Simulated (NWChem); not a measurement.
# C2H4O (oxirane): PBE0/def2-SVP

We compute magnetic shielding of C2H4O (oxirane). 

The calculation is run with NWChem 7.3.0.

2 further runs of the same task are left out: 2 set aside as unsound or not needed.

**The experiment to reproduce.**

From NIST CCCBDB, for the gas: dipole moment 1.89 D.

The results are compared with them further down.

## 1. The structure to begin with

C2H4O: 7 atoms, total charge 0, spin state singlet. As SMILES, `C1CO1`. The shape is that of a PBE0-D4/def2-TZVP optimisation.

Bond lengths: C1–C2 1.458 Å, C1–O3 1.416 Å, C2–O3 1.416 Å, C1–H4 1.087 Å, C1–H5 1.087 Å, C2–H6 1.087 Å, C2–H7 1.087 Å. Some angles: C1–C2–O3 59.0°, C2–C1–O3 59.0°, C1–O3–C2 62.0°, C1–C2–H6 119.5°, C1–C2–H7 119.5°, O3–C2–H6 115.3°, O3–C2–H7 115.3°, C2–C1–H4 119.5°, C2–C1–H5 119.5°, O3–C1–H4 115.3°.

## 2. NMR shieldings at PBE0/def2-SVP

The input, c2h4o.nw:

```
start c2h4o
title "C2H4O nmr"
memory total 2200 mb
geometry units au noautosym nocenter noautoz
C   -1.14233944  -0.51570626  -0.57390982
C    1.22832198   0.31029303   0.56124866
O   -0.64231791   2.07983257  -0.16308336
H   -1.17011842  -1.10492287  -2.54149267
H   -2.60479849  -1.32866644   0.61775147
H    1.50611172   0.10355699   2.58609020
H    2.94079180   0.32730056  -0.57315393
end
basis spherical bse
* library def2-SVP
end
dft
xc pbe0
grid lebedev 35 6
convergence energy 1e-08
iterations 100
mulliken
noprint "final vectors analysis"
end
property
shielding
end
task dft property
```

Run with:

```bash
$ nwchem c2h4o.nw > c2h4o.out
```

The log of the run:

```text
[...]
          Wavefunction type:  closed shell.
          No. of atoms     :     7
          No. of electrons :    24
[...]
          Charge           :     0
          Spin multiplicity:     1
[...]
          AO basis - number of functions:    62
[...]
              XC Information
              --------------
                         PBE0 Method XC Functional
                     Hartree-Fock (Exact) Exchange  0.250
          PerdewBurkeErnzerhof Exchange Functional  0.750
            Perdew 1991 LDA Correlation Functional  1.000 local
           PerdewBurkeErnz. Correlation Functional  1.000 non-local
[...]
 d= 0,ls=0.0,diis     1   -153.4463624148 -2.29D+02  1.42D-02  4.10D-01     0.5
[...]
 d= 0,ls=0.0,diis     8   -153.4966502096  2.01D-10  8.51D-07  9.26D-09     2.8
         Total DFT energy =     -153.496650209613
      One electron energy =     -357.810765069212
           Coulomb energy =      149.344441344278
    Exchange-Corr. energy =      -20.737724655340
 Nuclear repulsion energy =       75.707398170660
[...]
      Total Density - Mulliken Population Analysis
     ---------------------------------------------
    Atom       Charge   Shell Charges
 -----------   ------   -------------------------------------------------------
    1 C    6     5.93   1.99  0.91  0.19  2.08  0.71  0.06
    2 C    6     5.93   1.99  0.91  0.19  2.08  0.71  0.06
    3 O    8     8.36   1.99  1.11  0.77  2.80  1.67  0.02
    4 H    1     0.94   0.75  0.17  0.02
    5 H    1     0.94   0.75  0.17  0.02
    6 H    1     0.94   0.75  0.17  0.02
    7 H    1     0.94   0.75  0.17  0.02
[...]
           isotropic =     156.5744
[...]
           isotropic =     156.5669
[...]
           isotropic =      29.3890
[...]
           isotropic =      29.3880
[...]
           isotropic =      29.3871
[...]
           isotropic =      29.3877
[...]
```

It took 17 s on 1 thread of AMD EPYC 7R43 (Zen 3), shared host; peak memory 0.1 GiB.

## 3. What came out

Level: PBE0/def2-SVP.

```
                 quantity          value
             total energy  -153.49665 Eh
            dipole moment         1.93 D
isotropic shielding of C1      156.6 ppm
isotropic shielding of O3      349.4 ppm
isotropic shielding of H4       29.4 ppm
```

In words: Mulliken charges run from -0.36 on O3 to +0.07 on C1; they depend strongly on the basis. The measured dipole moment is 1.89 D (NIST CCCBDB); the computed value is 0.04 D (1.9 %) too high.
